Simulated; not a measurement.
# SiH− (singlet): correlated methods under varied settings at distance Si1–H2 = 4.172 Å

Aim: run SiH− (singlet) at one geometry under a spread of methods and options, and see what each costs and gives.

Method: the settings change from run to run; program: unnamed code, Gaussian basis.

27 further runs of the same task are left out: 8 for a known fault of the program, 13 that didn't finish, 6 set aside as unsound or not needed. Runs told in other sessions of the task aren't counted.

### 1 The geometry

The geometry derives from a PBE0/def2-TZVPD stationary point (not a proven minimum). One bond is set to the value named and the two fragments are kept rigid.

2 atoms, charge -1, spin multiplicity 1.

Atoms are counted from 1 here; the program's logs count them from 0.

No contacts short enough for the rule that draws bonds.

Geometry (Å):

```xyz
2

Si    0.0000    0.0000    0.0000
H     0.0000    0.0000    4.1720
```

### 2 NEVPT4(SD)(2,7)/6-31++G**

Contents of in.yaml:

```yaml
crystal:
  periodic: [false, false, false]
  atoms:
    - {symbol: Si, position_ang: [0.000000, 0.000000, 0.000000]}
    - {symbol: H, position_ang: [0.000000, 0.000000, 4.172000]}
basis:
  gaussian: {orbitals: "6-31++G**"}
total_charge: -1
correlation: {method: fic_nevpt4_sd, electrons: outside_noble_gas, active_space: {window: {electrons: 2, orbitals: 7}}}
```

Started as:

```sh
> dft run in.yaml --threads 1 --pin off --events-out ev --progress --plain --max-ram 2393MiB
```

Standard output, cut to the lines that bear on the results:

```text
Functional definition: HF
  name "HF"
  cite "Fock, Z. Phys. 61, 126 (1930) doi:10.1007/BF01340294"
  parent pbe
[...]
245 factors; integrals over basis functions are off by at most 7.5e-4 eV
[...]
mean field -7871.48474882 eV, -289.2717290353 hartree, gradient 1.8e-6 eV, S^2 0.000000; 11 other end points of the search recorded, 0 dependent functions left out; unrestricted orbitals would lower it
reference -7871.48474882 eV, -289.2717290353 hartree; 8, 8 occupied and 21, 21 virtual orbitals, 245 factors
state -7872.43126653 eV, -289.3065129196 hartree
state -7872.43126653 eV, -289.3065129196 hartree; corrected -7874.47790584 eV, -289.3817255267 hartree
state -7872.43047503 eV, -289.3064838323 hartree
state -7872.43047503 eV, -289.3064838323 hartree; corrected -7874.36880440 eV, -289.3777161227 hartree
state -7872.43126653 eV, -289.3065129196 hartree; corrected -7874.47790584 eV, -289.3817255267 hartree
[...]
WARN: 3 active orbitals are nearly empty or full. The corrections depend on them more than the energy does, and are more stable in an active space without them
Total energy: -7874.47790584 eV, -289.3817255267 hartree
```

It took 7.5 s on 1 thread of Arm Neoverse V1, shared host.

From the report: 29 determinants; active occupations 1.60, 0.40, 0.00, 0.00, 0.00, 0.00, 0.00. The report marks this result as in doubt.

### 3 CCSD(T) on RHF/aug-cc-pVDZ

Contents of in.yaml:

```yaml
crystal:
  periodic: [false, false, false]
  atoms:
    - {symbol: Si, position_ang: [0.000000, 0.000000, 0.000000]}
    - {symbol: H, position_ang: [0.000000, 0.000000, 4.172000]}
basis:
  gaussian: {orbitals: aug-cc-pVDZ}
total_charge: -1
magnetization: {spin_polarized: false}
hamiltonian: {pseudopotentials: {relativity: scalar}}
correlation: {method: ccsd_t, electrons: all}
scf: {omitted_lower_state_checks: [cluster_reference]}
```

The command is unchanged.

Standard output, cut to the lines that bear on the results:

```text
Functional definition: HF
  name "HF"
  cite "Fock, Z. Phys. 61, 126 (1930) doi:10.1007/BF01340294"
  parent pbe
[...]
363 factors; integrals over basis functions are off by at most 8.3e-4 eV
[...]
mean field -7886.77273745 eV, -289.8335522547 hartree, gradient 2.1e-6 eV, S^2 0.000000; 10 other end points of the search recorded, 0 dependent functions left out; unrestricted orbitals would lower it
reference -7886.77273745 eV, -289.8335522547 hartree; 8, 8 occupied and 28, 28 virtual orbitals, 363 factors
second order -2.51848162 eV of doubles, -0.00000000 eV of singles
cycle   1  -3.11943030 eV  change   -6.0e-1 eV  update   1.2e-1
[...]
cycle  23  -3.69202714 eV  change   -8.4e-6 eV  update   3.2e-6
perturbative correction -0.24863935 eV, -0.0091373276 hartree
Total energy: -7890.71340394 eV, -289.9783690771 hartree
Relativity: scalar
Checks for a lower state left out: cluster_reference
```

It took 0.78 s on 1 thread of Arm Neoverse V1, shared host.

From the report: correlation -3.9407 eV; T1 0.066; largest double amplitude 0.27.

### 4 HF/6-31G*

Contents of in.yaml:

```yaml
crystal:
  periodic: [false, false, false]
  atoms:
    - {symbol: Si, position_ang: [0.000000, 0.000000, 0.000000]}
    - {symbol: H, position_ang: [0.000000, 0.000000, 4.172000]}
basis:
  gaussian: {orbitals: "6-31G*", fitting: {mean_field: def2-universal-jkfit}}
total_charge: -1
magnetization: {spin_polarized: false}
hamiltonian: {xc: hf}
scf: {lower_state_search: full}
output: {forces: true, orbitals: {seedname: orbitals}}
```

The command is unchanged.

Standard output, cut to the lines that bear on the results:

```text
Functional definition: HF
  name "HF"
  cite "Fock, Z. Phys. 61, 126 (1930) doi:10.1007/BF01340294"
  parent pbe
[...]
146 factors; integrals over basis functions are off by at most 2.0e-1 eV
[...]
mean field -7870.23814864 eV, -289.2259173233 hartree, gradient 5.5e-6 eV, S^2 0.000000; 0 other end points of the search recorded, 0 dependent functions left out
[...]
reference -7870.23814864 eV, -289.2259173233 hartree; 8, 8 occupied and 13, 13 virtual orbitals, 146 factors
Total energy: -7870.23814864 eV, -289.2259173233 hartree
Atom 0 at     0.000000     0.000000     0.000000 Å, force    -0.000000     0.000000     0.714264 eV/Å
Atom 1 at     0.000000     0.000000     4.172000 Å, force     0.000000    -0.000000    -0.714264 eV/Å
Dipole moment:    -0.000000    -0.000000    -2.606938 e Å
```

It took 0.09 s on 1 thread of Arm Neoverse V1, shared host.

### 5 CCSDT(Q) on RHF/aug-cc-pVDZ

Contents of in.yaml:

```yaml
crystal:
  periodic: [false, false, false]
  atoms:
    - {symbol: Si, position_ang: [0.000000, 0.000000, 0.000000]}
    - {symbol: H, position_ang: [0.000000, 0.000000, 4.172000]}
basis:
  gaussian: {orbitals: aug-cc-pVDZ, point_charges: [{charge: 0.50, position_ang: [3.578, -0.127, 0.357]}]}
total_charge: -1
magnetization: {spin_polarized: false}
correlation: {method: ccsdt_q, electrons: valence}
```

Launched as before.

Standard output, cut to the lines that bear on the results:

```text
Functional definition: HF
  name "HF"
  cite "Fock, Z. Phys. 61, 126 (1930) doi:10.1007/BF01340294"
  parent pbe
[...]
604 factors; integrals over basis functions are off by at most 1.9e-7 eV
[...]
mean field -7873.92500306 eV, -289.3614067242 hartree, gradient 5.6e-6 eV, S^2 0.000000; 10 other end points of the search recorded, 0 dependent functions left out; unrestricted orbitals would lower it
[...]
determinant -7873.92500306 eV, -289.3614067242 hartree, with singles and doubles -7877.66401723 eV, -289.4988129609 hartree
determinant -7873.30920823 eV, -289.3387766817 hartree, with singles and doubles -7877.02497744 eV, -289.4753286817 hartree
determinant -7872.60822176 eV, -289.3130159040 hartree, with singles and doubles -7875.83569476 eV, -289.4316233492 hartree
unrestricted determinant -7876.13874699 eV, -289.4427603133 hartree, S^2 2.0013
5 core orbitals not correlated: weight in the atoms' cores, before any rotation towards them, 1.000 or more for the frozen orbitals, at most 0.000 for the correlated occupied ones
reference -7873.92500306 eV, -289.3614067242 hartree; 3, 3 occupied and 28, 28 virtual orbitals, 604 factors
second order -2.45430352 eV of doubles, -0.00000000 eV of singles
cycle   1  -3.04583637 eV  change   -5.9e-1 eV  update   1.6e-1
[...]
cycle  46  -4.28067725 eV  change   -1.4e-8 eV  update   3.5e-7
perturbative correction -0.15629518 eV, -0.0057437420 hartree
WARN: these amplitudes may be one of several solutions (largest doubles amplitude 0.68, level shift 0.00 eV)
Total energy: -7878.36197549 eV, -289.5244624536 hartree
```

Wall time 6 s (1 thread of Arm Neoverse V1, shared host).

From the report: correlation -4.4370 eV; T1 0.261; largest double amplitude 0.68. The report flags that the cluster equations may have other roots.

### 6 CCSDT on RHF/aug-cc-pVDZ

Contents of in.yaml:

```yaml
crystal:
  periodic: [false, false, false]
  atoms:
    - {symbol: Si, position_ang: [0.000000, 0.000000, 0.000000]}
    - {symbol: H, position_ang: [0.000000, 0.000000, 4.172000]}
basis:
  gaussian: {orbitals: aug-cc-pVDZ}
total_charge: -1
magnetization: {spin_polarized: false}
correlation: {method: ccsdt, electrons: outside_noble_gas}
accuracy: high
scf: {lower_state_search: light}
output: {forces: true}
```

The command is unchanged.

Standard output, cut to the lines that bear on the results:

```text
Functional definition: HF
  name "HF"
  cite "Fock, Z. Phys. 61, 126 (1930) doi:10.1007/BF01340294"
  parent pbe
[...]
601 factors; integrals over basis functions are off by at most 3.1e-9 eV
[...]
mean field -7871.99594890 eV, -289.2905152915 hartree, gradient 1.5e-8 eV, S^2 0.000000; 10 other end points of the search recorded, 0 dependent functions left out; unrestricted orbitals would lower it
[...]
determinant -7871.99594890 eV, -289.2905152915 hartree, with singles and doubles -7875.50198821 eV, -289.4193598598 hartree
determinant -7871.35465454 eV, -289.2669481586 hartree, with singles and doubles -7874.80203454 eV, -289.3936370367 hartree
unrestricted determinant -7873.97560463 eV, -289.3632662977 hartree, S^2 2.0103
5 core orbitals not correlated: weight in the atoms' cores, before any rotation towards them, 1.000 or more for the frozen orbitals, at most 0.000 for the correlated occupied ones
reference -7871.99594890 eV, -289.2905152915 hartree; 3, 3 occupied and 28, 28 virtual orbitals, 601 factors
second order -2.35734965 eV of doubles, -0.00000000 eV of singles
cycle   1  -2.96829407 eV  change   -6.1e-1 eV  update   1.2e-1
[...]
cycle  59  -3.96044428 eV  change  -2.3e-10 eV  update  1.2e-10
WARN: these amplitudes may be one of several solutions (largest doubles amplitude 0.73, level shift 0.00 eV)
[...]
Total energy: -7875.95639318 eV, -289.4360589344 hartree
Atom 0 at     0.000000     0.000000     0.000000 Å, force    -0.000000    -0.000000     0.350009 eV/Å
Atom 1 at     0.000000     0.000000     4.172000 Å, force     0.000000     0.000000    -0.350009 eV/Å
Dipole moment:    -0.000000    -0.000000    -1.253092 e Å
```

Run time: 19 s. Hardware: 1 thread of Arm Neoverse V1, shared host.

From the report: correlation -3.9604 eV; T1 0.178; largest double amplitude 0.73. The report flags that the cluster equations may have other roots.

### 7 The runs in one table

Where basis and cores are those of an earlier FCI/aug-cc-pVDZ run (-7876.0095 eV), and the records show the same count of frozen orbitals and kind of state, the miss against it is given; a blank cell means that this couldn't be shown. † marks a result that the program doubts.

```
                                                level         correlated  functions  energy (eV)  from FCI (meV)    time
                          NEVPT4(SD)(2,7)/6-31++G** †  outside noble gas         29   -7874.4779                   7.5 s
          CCSD(T) on RHF/aug-cc-pVDZ (relativity set)                all         36   -7890.7134                  0.78 s
                                            HF/6-31G*                            21   -7870.2381                  0.09 s
CCSDT(Q) on RHF/aug-cc-pVDZ (beside a point charge) †            valence         36   -7878.3620                     6 s
                           CCSDT on RHF/aug-cc-pVDZ †  outside noble gas         36   -7875.9564            53.1    19 s
```

### 8 Results

| quantity | value |
| --- | --- |
| runs | 5 |
| quickest | HF/6-31G*, 0.09 s |
| slowest | CCSDT on RHF/aug-cc-pVDZ †, 19 s |

In words: Total energies in different bases, with other cores or another treatment of relativity can't be set against each other. CCSDT on RHF/aug-cc-pVDZ † took 206 times as long as HF/6-31G*; the jobs differ in more than the method.
